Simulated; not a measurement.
# BNHS (quartet): the correlation ladder at distance B1–S2 = 2.325 Å, cc-pVDZ, part 2 of 2

Gaussian basis; cc-pVDZ, core rule «outside noble gas», up to 7 orbitals frozen. The steps go on from the part before.

### 8 CCSDT(Q) on UHF

File in.yaml:

```yaml
crystal:
  periodic: [false, false, false]
  atoms:
    - {symbol: B, position_ang: [0.000000, -0.946591, 1.855534]}
    - {symbol: S, position_ang: [0.000000, 0.492682, 0.029577]}
    - {symbol: N, position_ang: [0.000000, -0.417299, -1.348309]}
    - {symbol: H, position_ang: [0.000000, 0.278512, -2.106500]}
basis:
  gaussian: {orbitals: cc-pVDZ}
magnetization: {spin_polarized: true, initial_magnetization: 3}
correlation: {method: ccsdt_q, electrons: outside_noble_gas}
```

Launch:

```
dft run in.yaml --threads 1 --pin off --events-out ev --progress --plain --max-ram 2393MiB
```

Output (excerpt; [...] marks lines left out):

```text
Functional definition: HF
  name "HF"
  cite "Fock, Z. Phys. 61, 126 (1930) doi:10.1007/BF01340294"
  parent pbe
[...]
981 factors; integrals over basis functions are off by at most 1.9e-7 eV
[...]
mean field -12980.87390810 eV, -477.0383173705 hartree, gradient 2.4e-6 eV, S^2 3.848866; 9 other end points of the search recorded, 0 dependent functions left out
determinant -12980.87390810 eV, -477.0383173705 hartree, with singles and doubles -12990.39557062 eV, -477.3882320140 hartree
determinant -12980.59883232 eV, -477.0282085217 hartree, with singles and doubles -12990.05532361 eV, -477.3757281668 hartree
determinant -12978.84610729 eV, -476.9637970649 hartree, with singles and doubles -12987.89576338 eV, -477.2963657923 hartree
determinant -12978.63096644 eV, -476.9558907847 hartree, with singles and doubles -12987.60237114 eV, -477.2855838265 hartree
determinant -12980.87390810 eV, -477.0383173705 hartree, with singles and doubles -12990.40954994 eV, -477.3887457445 hartree
determinant -12980.59883232 eV, -477.0282085217 hartree, with singles and doubles -12990.06975361 eV, -477.3762584597 hartree
7 core orbitals not correlated: weight in the atoms' cores, before any rotation towards them, 1.000 or more for the frozen orbitals, at most 0.000 for the correlated occupied ones
reference -12980.87390810 eV, -477.0383173705 hartree; 9, 6 occupied and 35, 38 virtual orbitals, 981 factors
second order -8.18264542 eV of doubles, -0.00000000 eV of singles
cycle   1  -8.84237606 eV  change   -6.6e-1 eV  update   1.2e-1
[...]
cycle  27  -9.99582250 eV  change   -5.1e-7 eV  update   7.3e-7
perturbative correction -0.04784015 eV, -0.0017580932 hartree
Total energy: -12990.91757075 eV, -477.4074151650 hartree
```

It took 4.6 min on 1 thread of AMD EPYC, shared host; peak memory 0.75 GiB.

From the report: ⟨S²⟩ of the determinant 3.849 (pure quartet: 3.75); correlation -10.0437 eV; T1 0.055; largest double amplitude 0.11.

### 9 CASSCF and MRCISD+Q, 5 electrons in 5 orbitals

Changes to in.yaml since step 8:

```diff
@@ -9,3 +9,3 @@
   gaussian: {orbitals: cc-pVDZ}
-magnetization: {spin_polarized: true, initial_magnetization: 3}
-correlation: {method: ccsdt_q, electrons: outside_noble_gas}
+magnetization: {spin_polarized: false, initial_magnetization: 3}
+correlation: {method: fic_mrcisd_q, electrons: outside_noble_gas, active_space: {window: {electrons: 5, orbitals: 5}}}
```

The command is unchanged.

Output (excerpt; [...] marks lines left out):

```text
Functional definition: HF
  name "HF"
  cite "Fock, Z. Phys. 61, 126 (1930) doi:10.1007/BF01340294"
  parent pbe
[...]
506 factors; integrals over basis functions are off by at most 1.2e-3 eV
[...]
mean field -12980.41010620 eV, -477.0212729649 hartree, gradient 8.8e-6 eV, S^2 3.750000; 12 other end points of the search recorded, 0 dependent functions left out
reference -12980.41010620 eV, -477.0212729649 hartree; 16, 13 occupied and 35, 38 virtual orbitals, 506 factors
state -12981.17124425 eV, -477.0492442724 hartree
contracted CI cycle   1: correlation 0.00000000 eV, 0.0000000000 hartree, residual 2.53e1 eV
contracted CI cycle   2: correlation -7.81955157 eV, -0.2873632198 hartree, residual 4.25e0 eV
contracted CI cycle   3: correlation -8.12275720 eV, -0.2985058212 hartree, residual 1.36e0 eV
[...]
contracted CI cycle   3: correlation -8.18797304 eV, -0.3009024593 hartree, residual 1.52e0 eV
contracted CI cycle   4: correlation -8.22794572 eV, -0.3023714283 hartree, residual 5.51e-1 eV
contracted CI cycle   5: correlation -8.23395682 eV, -0.3025923321 hartree, residual 2.17e-1 eV
contracted CI cycle   6: correlation -8.23491197 eV, -0.3026274329 hartree, residual 8.45e-2 eV
contracted CI cycle   7: correlation -8.23504715 eV, -0.3026324009 hartree, residual 3.12e-2 eV
contracted CI cycle   8: correlation -8.23506489 eV, -0.3026330527 hartree, residual 1.23e-2 eV
contracted CI cycle   9: correlation -8.23506758 eV, -0.3026331515 hartree, residual 4.70e-3 eV
contracted CI cycle  10: correlation -8.23506799 eV, -0.3026331666 hartree, residual 1.81e-3 eV
state -12980.91607275 eV, -477.0398668925 hartree; corrected -12990.36122894 eV, -477.3869699804 hartree
state -12981.17124425 eV, -477.0492442724 hartree; corrected -12990.44126745 eV, -477.3899113416 hartree
[...]
Total energy: -12990.44126745 eV, -477.3899113416 hartree
```

Run time: 36 s. Hardware: 1 thread of AMD EPYC, shared host.

From the report: 17 determinants; active occupations 1.93, 1.00, 1.00, 1.00, 0.07.

### 10 CASSCF and NEVPT2, 5 electrons in 5 orbitals

Changes to in.yaml since step 9:

```diff
@@ -10,2 +10,2 @@
 magnetization: {spin_polarized: false, initial_magnetization: 3}
-correlation: {method: fic_mrcisd_q, electrons: outside_noble_gas, active_space: {window: {electrons: 5, orbitals: 5}}}
+correlation: {method: sc_nevpt2, electrons: outside_noble_gas, active_space: {window: {electrons: 5, orbitals: 5}}}
```

Same command.

Output (excerpt; [...] marks lines left out):

```text
Functional definition: HF
  name "HF"
  cite "Fock, Z. Phys. 61, 126 (1930) doi:10.1007/BF01340294"
  parent pbe
[...]
506 factors; integrals over basis functions are off by at most 1.2e-3 eV
[...]
mean field -12980.41010620 eV, -477.0212729649 hartree, gradient 8.8e-6 eV, S^2 3.750000; 12 other end points of the search recorded, 0 dependent functions left out
reference -12980.41010620 eV, -477.0212729649 hartree; 16, 13 occupied and 35, 38 virtual orbitals, 506 factors
state -12981.17124425 eV, -477.0492442724 hartree
state -12981.17124425 eV, -477.0492442724 hartree; corrected -12989.22597073 eV, -477.3452500106 hartree
state -12980.91607275 eV, -477.0398668925 hartree
state -12980.91607275 eV, -477.0398668925 hartree; corrected -12988.92364385 eV, -477.3341397029 hartree
state -12981.17124425 eV, -477.0492442724 hartree; corrected -12989.22597073 eV, -477.3452500106 hartree
[...]
Total energy: -12989.22597073 eV, -477.3452500106 hartree
```

It took 32 s on 1 thread of AMD EPYC, shared host.

From the report: 17 determinants; active occupations 1.93, 1.00, 1.00, 1.00, 0.07.

### 11 CASSCF and NEVPT2, 11 electrons in 11 orbitals

Changes to in.yaml since step 10:

```diff
@@ -10,2 +10,2 @@
 magnetization: {spin_polarized: false, initial_magnetization: 3}
-correlation: {method: sc_nevpt2, electrons: outside_noble_gas, active_space: {window: {electrons: 5, orbitals: 5}}}
+correlation: {method: sc_nevpt2, electrons: outside_noble_gas, active_space: {window: {electrons: 11, orbitals: 11}, shells: [{species: B, l: s, shell: 2}, {species: B, l: p, shell: 2}, {species: H, l: s, shell: 1}, {species: "N", l: p, shell: 2}, {species: S, l: p, shell: 3}]}}
```

The command is unchanged.

Output (excerpt; [...] marks lines left out):

```text
Functional definition: HF
  name "HF"
  cite "Fock, Z. Phys. 61, 126 (1930) doi:10.1007/BF01340294"
  parent pbe
[...]
981 factors; integrals over basis functions are off by at most 1.9e-7 eV
[...]
mean field -12980.41022874 eV, -477.0212774681 hartree, gradient 8.7e-6 eV, S^2 3.750000; 12 other end points of the search recorded, 0 dependent functions left out
reference -12980.41022874 eV, -477.0212774681 hartree; 16, 13 occupied and 35, 38 virtual orbitals, 981 factors
state -12983.30953620 eV, -477.1278250522 hartree
state -12983.30953620 eV, -477.1278250522 hartree; corrected -12989.41181105 eV, -477.3520795166 hartree
Total energy: -12989.41181105 eV, -477.3520795166 hartree
Checks for a lower state left out: starts, orbital_swaps
```

Wall time 49 s (1 thread of AMD EPYC, shared host).

From the report: 54,692 determinants; active occupations 1.97, 1.96, 1.96, 1.91, 1.01, 1.00, 0.99, 0.07, 0.06, 0.04, 0.02.

### 12 How many determinants matter

Natural occupations of the CASSCF valence state about the gap (report; correlated orbitals 1 to 10): 1.975, 1.963, 1.959, 1.908, 1.014, 0.999, 0.992, 0.066, 0.062, 0.039. The count of effectively unpaired electrons, Σ n²(2 − n)², is 3.08; a single determinant of this spin has 3.

### 13 All levels against the top one

No level here is safe as a reference; RCCSDT(Q) serves as a yardstick only. Rows without a time come out of other runs: HF, MP2 and CCSD of CCSD(T), CCSDT of CCSDT(Q), CASSCF and MRCISD of the multireference runs.

Differences are taken before rounding.

| method | energy from the lowest RHF (meV) | from RCCSDT(Q) (meV) | time |
| --- | --- | --- | --- |
| RHF | 0.0 | +10502.2 |  |
| UHF | -463.7 | +10038.6 |  |
| RMP2 | -8678.3 | +1823.9 |  |
| UMP2 | -8646.3 | +1855.9 |  |
| CISD | -8706.1 | +1796.1 | 1.9 min |
| RCCSD | -9948.0 | +554.2 |  |
| UCCSD | -9999.3 | +502.9 |  |
| RCCSD(T) | -10384.7 | +117.5 | 55 s |
| UCCSD(T) | -10385.8 | +116.4 | 31 s |
| BCCD(T) | -10397.2 | +105.1 | 51 s |
| RCCSDT | -10452.6 | +49.7 |  |
| UCCSDT | -10459.6 | +42.6 |  |
| RCCSDT(Q) | -10502.2 | 0 | 5.7 min |
| UCCSDT(Q) | -10507.5 | -5.2 | 4.6 min |
| CASSCF pair | -761.1 | +9741.1 |  |
| NEVPT2 pair | -8815.9 | +1686.4 | 32 s |
| MRCISD pair | -8926.8 | +1575.4 |  |
| MRCISD+Q pair | -10031.2 | +471.1 | 36 s |
| CASSCF valence | -2899.4 | +7602.8 |  |
| NEVPT2 valence | -9001.7 | +1500.5 | 49 s |

Among the levels timed on like hardware and quicker than the yardstick, those that no quicker one beats, quickest first: UCCSD(T) (31 s, +116.4 meV); BCCD(T) (51 s, +105.1 meV); UCCSDT(Q) (4.6 min, -5.2 meV).

### 14 Outcome

This closing draws on all 2 parts.

```
                      quantity        value
RCCSDT(Q) below the RHF energy  -10.5022 eV
           RMP2 from RCCSDT(Q)  +1823.9 meV
           UMP2 from RCCSDT(Q)  +1855.9 meV
          RCCSD from RCCSDT(Q)   +554.2 meV
       RCCSD(T) from RCCSDT(Q)   +117.5 meV
       UCCSD(T) from RCCSDT(Q)   +116.4 meV
      UCCSDT(Q) from RCCSDT(Q)     -5.2 meV
    NEVPT2 pair from RCCSDT(Q)  +1686.4 meV
  MRCISD+Q pair from RCCSDT(Q)   +471.1 meV
 NEVPT2 valence from RCCSDT(Q)  +1500.5 meV
                 T1 diagnostic        0.067
effectively unpaired electrons         3.08
```

RCCSD(T) lands +117.5 meV from the yardstick (1.1 % of the correlation energy). The occupations are near whole numbers, but T1 = 0.067 shows that the orbitals relax strongly. Warnings: large T1 diagnostic.
